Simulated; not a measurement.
# AlPH (doublet): the correlation ladder at a displaced geometry (v1), cc-pVDZ

Aim: climb from Hartree-Fock through coupled cluster and multireference methods for AlPH (doublet) at one geometry and basis, and see what each rung misses.

Program: an electronic-structure code, Gaussian basis. Level of theory: cc-pVDZ, core rule «outside noble gas», up to 10 orbitals frozen. These are calculated values, not measurements.

The runs, in order: UHF; CCSD(T) on ROHF; CCSD(T) on UHF; BCCD(T) on ROHF; CISD; CCSDT(Q) on ROHF; CCSDT(Q) on UHF; CASSCF and MRCISD+Q, 9 electrons in 9 orbitals; CASSCF and NEVPT4(SD), 9 electrons in 9 orbitals; CASSCF and NEVPT2, 9 electrons in 9 orbitals.

27 further runs of the same task are left out: 8 for a known fault of the program, 5 that didn't finish, 14 set aside as unsound or not needed.

## (1) The geometry

The geometry is a PBE0/def2-TZVP stationary point (not a proven minimum) with its atoms shifted at random (size 0.040 Å).

3 atoms, charge 0, spin multiplicity 2.

Atoms are counted from 1 here; the program's logs count them from 0.

Bond lengths: Al1–P2 2.155 Å, Al1–H3 1.529 Å. Angles: P2–Al1–H3 177.9°.

In the tables R marks a restricted open-shell determinant and U an unrestricted one; 'valence' is the active space of 9 electrons in 9 orbitals; energies count from the table's Hartree-Fock row.

## (2) UHF

Contents of in.yaml:

```yaml
crystal:
  periodic: [false, false, false]
  atoms:
    - {symbol: Al, position_ang: [-0.015433, -0.009008, 0.209240]}
    - {symbol: P, position_ang: [-0.016266, -0.025151, -1.946113]}
    - {symbol: H, position_ang: [0.031698, 0.034159, 1.736873]}
basis:
  gaussian: {orbitals: cc-pVDZ}
magnetization: {spin_polarized: true, initial_magnetization: 1}
hamiltonian: {xc: hf}
output: {orbitals: {seedname: orbitals}}
```

Started as:

```bash
> dft run in.yaml --threads 1 --pin off --events-out ev --progress --plain --max-ram 2393MiB
```

The log of the run:

```text
Functional definition: HF
  name "HF"
  cite "Fock, Z. Phys. 61, 126 (1930) doi:10.1007/BF01340294"
  parent pbe
  exchange = exact_x
  correlation = 0
416 factors; integrals over basis functions are off by at most 1.1e-3 eV
mean field evaluation 1: about -15868.2242 eV, gradient 9.2e0 eV
mean field evaluation 2: about -15868.2270 eV, gradient 9.2e0 eV
mean field evaluation 4: about -15869.1779 eV, gradient 1.2e0 eV
mean field evaluation 8: about -15869.2141 eV, gradient 6.0e-2 eV
mean field evaluation 16: about -15869.2131 eV, gradient 3.5e-1 eV
mean field evaluation 32: about -15869.0810 eV, gradient 3.5e0 eV
mean field evaluation 64: about -15869.2145 eV, gradient 3.5e-4 eV
mean field evaluation 96: about -15869.2110 eV, gradient 1.1e-1 eV
mean field evaluation 128: about -15867.9933 eV, gradient 4.2e0 eV
mean field evaluation 160: about -15869.2143 eV, gradient 1.2e-2 eV
mean field evaluation 192: about -15869.2118 eV, gradient 7.9e-2 eV
mean field evaluation 224: about -15858.4674 eV, gradient 1.1e1 eV
mean field -15869.21464432 eV, -583.1828816387 hartree, gradient 4.1e-6 eV, S^2 0.812567; 4 other end points of the search recorded, 0 dependent functions left out
reference -15869.21464432 eV, -583.1828816387 hartree; 15, 14 occupied and 26, 27 virtual orbitals, 416 factors
Total energy: -15869.21464432 eV, -583.1828816387 hartree
```

It took 6.5 s on 1 thread of Intel Xeon at 2.50GHz, shared host.

From the report: ⟨S²⟩ of the determinant 0.813 (pure doublet: 0.75).

## (3) CCSD(T) on ROHF

Edit in.yaml of step 2 so:

```diff
@@ -8,4 +8,3 @@
   gaussian: {orbitals: cc-pVDZ}
-magnetization: {spin_polarized: true, initial_magnetization: 1}
-hamiltonian: {xc: hf}
-output: {orbitals: {seedname: orbitals}}
+magnetization: {spin_polarized: false, initial_magnetization: 1}
+correlation: {method: ccsd_t, electrons: outside_noble_gas}
```

Same command.

The log of the run:

```text
Functional definition: HF
  name "HF"
  cite "Fock, Z. Phys. 61, 126 (1930) doi:10.1007/BF01340294"
  parent pbe
  exchange = exact_x
  correlation = 0
416 factors; integrals over basis functions are off by at most 1.1e-3 eV
mean field evaluation 1: about -15868.2473 eV, gradient 1.2e1 eV
mean field evaluation 2: about -15868.2501 eV, gradient 1.2e1 eV
mean field evaluation 4: about -15869.0897 eV, gradient 1.7e0 eV
mean field evaluation 8: about -15869.1199 eV, gradient 2.0e-3 eV
mean field evaluation 16: about -15869.1196 eV, gradient 1.9e-1 eV
mean field evaluation 32: about -15869.0896 eV, gradient 1.8e0 eV
mean field evaluation 64: about -15869.1199 eV, gradient 2.5e-9 eV
mean field evaluation 96: about -15869.1199 eV, gradient 3.3e-2 eV
mean field evaluation 128: about -15869.1199 eV, gradient 2.5e-5 eV
mean field evaluation 160: about -15867.1576 eV, gradient 1.0e0 eV
mean field evaluation 192: about -15864.8921 eV, gradient 2.9e-1 eV
mean field evaluation 224: about -15867.0725 eV, gradient 7.8e-4 eV
mean field evaluation 256: about -15864.9992 eV, gradient 6.8e-1 eV
mean field -15869.11990923 eV, -583.1794001883 hartree, gradient 1.9e-10 eV, S^2 0.750000; 9 other end points of the search recorded, 0 dependent functions left out
mean field evaluation 288: about -15869.0067 eV, gradient 4.2e0 eV
mean field evaluation 320: about -15869.2130 eV, gradient 3.5e-1 eV
mean field evaluation 352: about -15869.2145 eV, gradient 4.8e-4 eV
mean field evaluation 384: about -15869.2145 eV, gradient 1.8e-2 eV
mean field evaluation 416: about -15869.2092 eV, gradient 3.5e-1 eV
determinant -15869.11990923 eV, -583.1794001883 hartree, with singles and doubles -15874.06416664 eV, -583.3610982968 hartree
determinant -15869.11986862 eV, -583.1793986958 hartree, with singles and doubles -15874.06408679 eV, -583.3610953624 hartree
determinant -15867.07245358 eV, -583.1041575809 hartree, with singles and doubles -15872.29108433 eV, -583.2959387238 hartree
determinant -15869.11990923 eV, -583.1794001883 hartree, with singles and doubles -15874.06496085 eV, -583.3611274837 hartree
determinant -15869.11986862 eV, -583.1793986958 hartree, with singles and doubles -15874.06486756 eV, -583.3611240552 hartree
10 core orbitals not correlated: weight in the atoms' cores, before any rotation towards them, 1.000 or more for the frozen orbitals, at most 0.000 for the correlated occupied ones
reference -15869.11990923 eV, -583.1794001883 hartree; 5, 4 occupied and 26, 27 virtual orbitals, 416 factors
second order -4.12490148 eV of doubles, -0.05122136 eV of singles
cycle   1  -4.94504579 eV  change    5.8e-6 eV  update   4.6e-6
perturbative correction -0.21594555 eV, -0.0079358525 hartree
Total energy: -15874.28090056 eV, -583.3690631217 hartree
```

Wall time 21 s (1 thread of Intel Xeon at 2.50GHz, shared host).

From the report: correlation -5.1610 eV; T1 0.029; largest double amplitude 0.09.

## (4) CCSD(T) on UHF

Edit in.yaml of step 3 so:

```diff
@@ -8,3 +8,3 @@
   gaussian: {orbitals: cc-pVDZ}
-magnetization: {spin_polarized: false, initial_magnetization: 1}
+magnetization: {spin_polarized: true, initial_magnetization: 1}
 correlation: {method: ccsd_t, electrons: outside_noble_gas}
```

Launched as before.

The log of the run:

```text
Functional definition: HF
  name "HF"
  cite "Fock, Z. Phys. 61, 126 (1930) doi:10.1007/BF01340294"
  parent pbe
  exchange = exact_x
  correlation = 0
416 factors; integrals over basis functions are off by at most 1.1e-3 eV
mean field evaluation 1: about -15868.2242 eV, gradient 9.2e0 eV
mean field evaluation 2: about -15868.2270 eV, gradient 9.2e0 eV
mean field evaluation 4: about -15869.1779 eV, gradient 1.2e0 eV
mean field evaluation 8: about -15869.2141 eV, gradient 6.0e-2 eV
mean field evaluation 16: about -15869.2130 eV, gradient 3.5e-1 eV
mean field evaluation 32: about -15869.2146 eV, gradient 1.9e-4 eV
mean field evaluation 64: about -15869.2143 eV, gradient 2.6e-4 eV
mean field evaluation 96: about -15869.2051 eV, gradient 3.2e-1 eV
mean field evaluation 128: about -15869.2146 eV, gradient 8.9e-5 eV
mean field evaluation 160: about -15868.9088 eV, gradient 1.9e0 eV
mean field evaluation 192: about -15869.0485 eV, gradient 3.2e0 eV
mean field evaluation 224: about -15867.0736 eV, gradient 2.4e-3 eV
mean field evaluation 256: about -15867.2502 eV, gradient 3.4e-2 eV
mean field evaluation 288: about -15865.2637 eV, gradient 1.3e0 eV
mean field evaluation 320: about -15865.6313 eV, gradient 5.2e-1 eV
mean field evaluation 352: about -15866.4511 eV, gradient 2.7e-4 eV
mean field evaluation 384: about -15864.8748 eV, gradient 2.3e0 eV
mean field evaluation 416: about -15865.8913 eV, gradient 2.0e-3 eV
mean field evaluation 448: about -15869.2077 eV, gradient 1.8e-1 eV
mean field evaluation 480: about -15867.2497 eV, gradient 2.0e-1 eV
mean field evaluation 512: about -15867.0736 eV, gradient 9.7e-4 eV
mean field evaluation 544: about -15866.7646 eV, gradient 2.5e0 eV
mean field evaluation 576: about -15869.2102 eV, gradient 2.1e-2 eV
mean field evaluation 608: about -15867.0496 eV, gradient 9.6e-4 eV
mean field evaluation 640: about -15867.2249 eV, gradient 4.5e-1 eV
mean field evaluation 672: about -15867.0736 eV, gradient 8.4e-3 eV
mean field evaluation 704: about -15865.5620 eV, gradient 6.5e0 eV
mean field evaluation 736: about -15866.5325 eV, gradient 4.3e0 eV
mean field evaluation 768: about -15864.8541 eV, gradient 7.3e-1 eV
mean field evaluation 800: about -15865.2453 eV, gradient 1.6e0 eV
mean field evaluation 832: about -15869.2122 eV, gradient 7.9e-2 eV
mean field evaluation 864: about -15869.1063 eV, gradient 6.6e-1 eV
mean field evaluation 896: about -15869.2146 eV, gradient 4.7e-3 eV
mean field evaluation 928: about -15868.0727 eV, gradient 2.9e0 eV
mean field evaluation 960: about -15867.2179 eV, gradient 1.4e-1 eV
mean field evaluation 992: about -15865.6365 eV, gradient 1.7e-3 eV
mean field evaluation 1024: about -15865.3935 eV, gradient 6.7e-4 eV
mean field evaluation 1056: about -15865.3934 eV, gradient 1.7e-2 eV
mean field evaluation 1088: about -15866.3402 eV, gradient 1.6e0 eV
mean field evaluation 1120: about -15865.7279 eV, gradient 1.9e-1 eV
mean field evaluation 1152: about -15866.0372 eV, gradient 5.1e0 eV
mean field evaluation 1184: about -15866.4511 eV, gradient 1.5e-3 eV
mean field evaluation 1216: about -15865.5629 eV, gradient 6.0e-4 eV
mean field -15869.21464432 eV, -583.1828816388 hartree, gradient 6.8e-12 eV, S^2 0.812568; 23 other end points of the search recorded, 0 dependent functions left out
determinant -15869.21464432 eV, -583.1828816388 hartree, with singles and doubles -15874.06782764 eV, -583.3612328360 hartree
determinant -15869.21431544 eV, -583.1828695527 hartree, with singles and doubles -15874.06777854 eV, -583.3612310317 hartree
determinant -15867.25042045 eV, -583.1106977427 hartree, with singles and doubles -15872.29238934 eV, -583.2959866821 hartree
determinant -15867.07362865 eV, -583.1042007642 hartree, with singles and doubles -15871.27479067 eV, -583.2585906208 hartree
determinant -15867.04963708 eV, -583.1033190900 hartree, with singles and doubles -15871.25855733 eV, -583.2579940566 hartree
determinant -15866.45105773 eV, -583.0813217047 hartree, with singles and doubles -15870.88689635 eV, -583.2443357673 hartree
determinant -15866.22921647 eV, -583.0731691889 hartree, with singles and doubles -15870.67496628 eV, -583.2365474809 hartree
determinant -15866.18439476 eV, -583.0715220213 hartree, with singles and doubles -15870.62544739 eV, -583.2347276954 hartree
determinant -15865.89967442 eV, -583.0610587420 hartree, with singles and doubles -15871.02192532 eV, -583.2492979903 hartree
determinant -15865.89134287 eV, -583.0607525632 hartree, with singles and doubles -15871.01381748 eV, -583.2490000329 hartree
determinant -15865.72980271 eV, -583.0548160715 hartree, with singles and doubles -15870.14793287 eV, -583.2171793605 hartree
determinant -15869.21464432 eV, -583.1828816388 hartree, with singles and doubles -15874.07029884 eV, -583.3613236511 hartree
determinant -15869.21431544 eV, -583.1828695527 hartree, with singles and doubles -15874.07018906 eV, -583.3613196166 hartree
10 core orbitals not correlated: weight in the atoms' cores, before any rotation towards them, 1.000 or more for the frozen orbitals, at most 0.000 for the correlated occupied ones
reference -15869.21464432 eV, -583.1828816388 hartree; 5, 4 occupied and 26, 27 virtual orbitals, 416 factors
second order -4.04095391 eV of doubles, -0.00000000 eV of singles
cycle   1  -4.85565417 eV  change    3.5e-7 eV  update   2.7e-6
perturbative correction -0.20768626 eV, -0.0076323291 hartree
Total energy: -15874.27798475 eV, -583.3689559675 hartree
```

Run time: 30 s. Hardware: 1 thread of Intel Xeon at 2.50GHz, shared host.

From the report: ⟨S²⟩ of the determinant 0.813 (pure doublet: 0.75); correlation -5.0633 eV; T1 0.033; largest double amplitude 0.09.

## (5) BCCD(T) on ROHF

Edit in.yaml of step 4 so:

```diff
@@ -8,3 +8,3 @@
   gaussian: {orbitals: cc-pVDZ}
-magnetization: {spin_polarized: true, initial_magnetization: 1}
-correlation: {method: ccsd_t, electrons: outside_noble_gas}
+magnetization: {spin_polarized: false, initial_magnetization: 1}
+correlation: {method: bccd_t, electrons: outside_noble_gas}
```

The command is unchanged.

The log of the run:

```text
Functional definition: HF
  name "HF"
  cite "Fock, Z. Phys. 61, 126 (1930) doi:10.1007/BF01340294"
  parent pbe
  exchange = exact_x
  correlation = 0
416 factors; integrals over basis functions are off by at most 1.1e-3 eV
mean field evaluation 1: about -15868.2473 eV, gradient 1.2e1 eV
mean field evaluation 2: about -15868.2501 eV, gradient 1.2e1 eV
mean field evaluation 4: about -15869.0897 eV, gradient 1.7e0 eV
mean field evaluation 8: about -15869.1199 eV, gradient 2.0e-3 eV
mean field evaluation 16: about -15869.1196 eV, gradient 1.9e-1 eV
mean field evaluation 32: about -15869.0896 eV, gradient 1.8e0 eV
mean field evaluation 64: about -15869.1199 eV, gradient 2.5e-9 eV
mean field evaluation 96: about -15869.1199 eV, gradient 3.3e-2 eV
mean field evaluation 128: about -15869.1199 eV, gradient 2.5e-5 eV
mean field evaluation 160: about -15867.1576 eV, gradient 1.0e0 eV
mean field evaluation 192: about -15864.8921 eV, gradient 2.9e-1 eV
mean field evaluation 224: about -15867.0725 eV, gradient 7.8e-4 eV
mean field evaluation 256: about -15864.9992 eV, gradient 6.8e-1 eV
mean field -15869.11990923 eV, -583.1794001883 hartree, gradient 1.9e-10 eV, S^2 0.750000; 9 other end points of the search recorded, 0 dependent functions left out
mean field evaluation 288: about -15869.0067 eV, gradient 4.2e0 eV
mean field evaluation 320: about -15869.2130 eV, gradient 3.5e-1 eV
mean field evaluation 352: about -15869.2145 eV, gradient 4.8e-4 eV
mean field evaluation 384: about -15869.2145 eV, gradient 1.8e-2 eV
mean field evaluation 416: about -15869.2092 eV, gradient 3.5e-1 eV
determinant -15869.11990923 eV, -583.1794001883 hartree, with singles and doubles -15874.06416664 eV, -583.3610982968 hartree
determinant -15869.11986862 eV, -583.1793986958 hartree, with singles and doubles -15874.06408679 eV, -583.3610953624 hartree
determinant -15867.07245358 eV, -583.1041575809 hartree, with singles and doubles -15872.29108433 eV, -583.2959387238 hartree
determinant -15869.11990923 eV, -583.1794001883 hartree, with singles and doubles -15874.06496085 eV, -583.3611274837 hartree
determinant -15869.11986862 eV, -583.1793986958 hartree, with singles and doubles -15874.06486756 eV, -583.3611240552 hartree
10 core orbitals not correlated: weight in the atoms' cores, before any rotation towards them, 1.000 or more for the frozen orbitals, at most 0.000 for the correlated occupied ones
reference -15869.11990923 eV, -583.1794001883 hartree; 5, 4 occupied and 26, 27 virtual orbitals, 416 factors
second order -4.12490148 eV of doubles, -0.05122136 eV of singles
cycle   1  -4.93166239 eV  change    1.3e-2 eV  update   1.8e-2
cycle   2  -4.93170355 eV  change   -4.1e-5 eV  update   4.7e-3
cycle   3  -4.93245040 eV  change   -7.5e-4 eV  update   2.6e-3
cycle   4  -4.93133352 eV  change    1.1e-3 eV  update   1.2e-3
cycle   5  -4.93150826 eV  change   -1.7e-4 eV  update   8.2e-4
cycle   6  -4.93155640 eV  change   -4.8e-5 eV  update   4.0e-4
cycle   7  -4.93154069 eV  change    1.6e-5 eV  update   1.3e-4
cycle   8  -4.93154088 eV  change   -1.9e-7 eV  update   4.7e-5
cycle   9  -4.93154647 eV  change   -5.6e-6 eV  update   2.0e-5
cycle  10  -4.93154651 eV  change   -3.9e-8 eV  update   7.9e-6
perturbative correction -0.22582846 eV, -0.0082990428 hartree
Total energy: -15874.27728419 eV, -583.3689302224 hartree
```

Wall time 22 s (1 thread of Intel Xeon at 2.50GHz, shared host).

From the report: correlation -5.1574 eV; largest double amplitude 0.09.

## (6) CISD

Edit in.yaml of step 5 so:

```diff
@@ -9,2 +9,2 @@
 magnetization: {spin_polarized: false, initial_magnetization: 1}
-correlation: {method: bccd_t, electrons: outside_noble_gas}
+correlation: {active_space: {ras: {orbitals: [4, 1, 26], electrons: 9, max_holes: 2, max_particles: 2}, fixed_orbitals: true}}
```

Same command.

The log of the run:

```text
Functional definition: HF
  name "HF"
  cite "Fock, Z. Phys. 61, 126 (1930) doi:10.1007/BF01340294"
  parent pbe
  exchange = exact_x
  correlation = 0
416 factors; integrals over basis functions are off by at most 1.1e-3 eV
mean field evaluation 1: about -15868.2473 eV, gradient 1.2e1 eV
mean field evaluation 2: about -15868.2501 eV, gradient 1.2e1 eV
mean field evaluation 4: about -15869.0897 eV, gradient 1.7e0 eV
mean field evaluation 8: about -15869.1199 eV, gradient 2.0e-3 eV
mean field evaluation 16: about -15869.1196 eV, gradient 1.9e-1 eV
mean field evaluation 32: about -15869.0896 eV, gradient 1.8e0 eV
mean field evaluation 64: about -15869.1199 eV, gradient 2.5e-9 eV
mean field evaluation 96: about -15869.1199 eV, gradient 3.3e-2 eV
mean field evaluation 128: about -15869.1199 eV, gradient 1.9e-10 eV
mean field -15869.11990923 eV, -583.1794001883 hartree, gradient 1.9e-10 eV, S^2 0.750000; 7 other end points of the search recorded, 0 dependent functions left out
reference -15869.11990923 eV, -583.1794001883 hartree; 15, 14 occupied and 26, 27 virtual orbitals, 416 factors
state -15873.69776092 eV, -583.3476331349 hartree
Total energy: -15873.69776092 eV, -583.3476331349 hartree
```

Wall time 11 s (1 thread of Intel Xeon at 2.50GHz, shared host).

From the report: 15,733 determinants.

## (7) CCSDT(Q) on ROHF

Edit in.yaml of step 6 so:

```diff
@@ -9,2 +9,2 @@
 magnetization: {spin_polarized: false, initial_magnetization: 1}
-correlation: {active_space: {ras: {orbitals: [4, 1, 26], electrons: 9, max_holes: 2, max_particles: 2}, fixed_orbitals: true}}
+correlation: {method: ccsdt_q, electrons: outside_noble_gas}
```

The command is unchanged.

The log of the run:

```text
Functional definition: HF
  name "HF"
  cite "Fock, Z. Phys. 61, 126 (1930) doi:10.1007/BF01340294"
  parent pbe
  exchange = exact_x
  correlation = 0
749 factors; integrals over basis functions are off by at most 1.4e-7 eV
mean field evaluation 1: about -15868.2485 eV, gradient 1.2e1 eV
mean field evaluation 2: about -15868.2504 eV, gradient 1.2e1 eV
mean field evaluation 4: about -15869.0897 eV, gradient 1.7e0 eV
mean field evaluation 8: about -15869.1199 eV, gradient 2.3e-3 eV
mean field evaluation 16: about -15869.1197 eV, gradient 1.9e-1 eV
mean field evaluation 32: about -15869.0895 eV, gradient 1.8e0 eV
mean field evaluation 64: about -15869.1200 eV, gradient 2.2e-9 eV
mean field evaluation 96: about -15869.1199 eV, gradient 3.3e-2 eV
mean field evaluation 128: about -15869.1200 eV, gradient 2.8e-5 eV
mean field evaluation 160: about -15867.1575 eV, gradient 1.0e0 eV
mean field evaluation 192: about -15864.8912 eV, gradient 7.1e-2 eV
mean field evaluation 224: about -15867.0725 eV, gradient 2.7e-4 eV
mean field evaluation 256: about -15864.9991 eV, gradient 6.8e-1 eV
mean field -15869.11995126 eV, -583.1794017329 hartree, gradient 1.6e-10 eV, S^2 0.750000; 9 other end points of the search recorded, 0 dependent functions left out
mean field evaluation 288: about -15869.1779 eV, gradient 1.2e0 eV
mean field evaluation 320: about -15869.2130 eV, gradient 3.5e-1 eV
mean field evaluation 352: about -15869.1596 eV, gradient 2.2e0 eV
mean field evaluation 384: about -15869.2145 eV, gradient 2.6e-2 eV
mean field evaluation 416: about -15869.2144 eV, gradient 2.2e-4 eV
determinant -15869.11995126 eV, -583.1794017329 hartree, with singles and doubles -15874.06421082 eV, -583.3610999206 hartree
determinant -15869.11991070 eV, -583.1794002424 hartree, with singles and doubles -15874.06413080 eV, -583.3610969797 hartree
determinant -15867.07249995 eV, -583.1041592853 hartree, with singles and doubles -15872.29112488 eV, -583.2959402140 hartree
determinant -15869.11995126 eV, -583.1794017329 hartree, with singles and doubles -15874.06500473 eV, -583.3611290960 hartree
determinant -15869.11991070 eV, -583.1794002424 hartree, with singles and doubles -15874.06491177 eV, -583.3611256798 hartree
10 core orbitals not correlated: weight in the atoms' cores, before any rotation towards them, 1.000 or more for the frozen orbitals, at most 0.000 for the correlated occupied ones
reference -15869.11995126 eV, -583.1794017329 hartree; 5, 4 occupied and 26, 27 virtual orbitals, 749 factors
second order -4.12492601 eV of doubles, -0.05122105 eV of singles
cycle   1  -4.68129125 eV  change   -5.0e-1 eV  update   9.6e-2
cycle   2  -4.97126225 eV  change   -2.9e-1 eV  update   4.9e-2
cycle   3  -5.20969285 eV  change   -2.4e-1 eV  update   3.3e-2
cycle   4  -5.18913503 eV  change    2.1e-2 eV  update   1.1e-2
cycle   5  -5.19748497 eV  change   -8.3e-3 eV  update   6.4e-3
cycle   6  -5.20038622 eV  change   -2.9e-3 eV  update   3.3e-3
cycle   7  -5.19944133 eV  change    9.4e-4 eV  update   2.2e-3
cycle   8  -5.20042311 eV  change   -9.8e-4 eV  update   1.3e-3
cycle   9  -5.20116443 eV  change   -7.4e-4 eV  update   7.9e-4
cycle  10  -5.20059113 eV  change    5.7e-4 eV  update   4.8e-4
cycle  11  -5.20105584 eV  change   -4.6e-4 eV  update   2.9e-4
cycle  12  -5.20110432 eV  change   -4.8e-5 eV  update   1.3e-4
cycle  13  -5.20115763 eV  change   -5.3e-5 eV  update   6.9e-5
cycle  14  -5.20117529 eV  change   -1.8e-5 eV  update   3.4e-5
cycle  15  -5.20116228 eV  change    1.3e-5 eV  update   1.5e-5
cycle  16  -5.20116838 eV  change   -6.1e-6 eV  update   7.6e-6
cycle  17  -5.20117038 eV  change   -2.0e-6 eV  update   3.8e-6
cycle  18  -5.20116980 eV  change    5.9e-7 eV  update   2.2e-6
cycle  19  -5.20116984 eV  change   -4.6e-8 eV  update   1.4e-6
cycle  20  -5.20116925 eV  change    5.9e-7 eV  update   1.0e-6
perturbative correction -0.01628470 eV, -0.0005984519 hartree
Total energy: -15874.33740521 eV, -583.3711396293 hartree
```

It took 50 s on 1 thread of Intel Xeon at 2.50GHz, shared host; peak memory 0.26 GiB.

From the report: correlation -5.2175 eV; T1 0.031; largest double amplitude 0.11.

(Part 1 of 2 ends here.)
